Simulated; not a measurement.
With the unnamed program at the LDA level (PAW), Au in the fcc (Cu type) structure (Fm-3m) relaxes to a = 4.046 Å. Au has 12 nearest neighbours from 2.86 Å (cuboctahedral).

Electronic character: metallic (no gap).

The bulk modulus is 194 GPa. The relaxed-ion elastic constants in GPa are C11 = 214, C12 = 186, C44 = 37.5. The elastic constants imply a Debye temperature near 150 K. The phonon dispersion is stable (no imaginary branch).

Measured, for comparison: a (Å) 4.062 [static lattice; 0 K; as given in Daniel Mejia-Rodriguez, S. B. Trickey, Physical review. B. (2018), arXiv:1807.09216] against 4.046; B₀ (GPa) 182 [static lattice; 0 K; as given in Daniel Mejia-Rodriguez, S. B. Trickey, Physical review. B. (2018), arXiv:1807.09216] against 194; C11 (GPa) 202 [0 K or low temperature; 0 K; as given in Cristiano Malica, Andrea Dal Corso, Journal of Physics Condensed Matter (2021), arXiv:2109.00459] against 214. The calculation is for a static lattice.

Symmetry was held in the LDA relaxation. As this level gives no gap, shear constants depend on the k-mesh and smearing (Fermi–Dirac, 0.1 eV here). As this level gives no gap, phonon frequencies hold no LO–TO term and depend on the k-mesh and smearing (Fermi–Dirac, 0.1 eV here). Spin–orbit coupling is left out wherever it is not named.

Potentials: the earlier of the program's two PAW sets. The files were generated under PBE; for other functionals the program regenerates the frozen cores, and for LDA and PBEsol the local potential too.
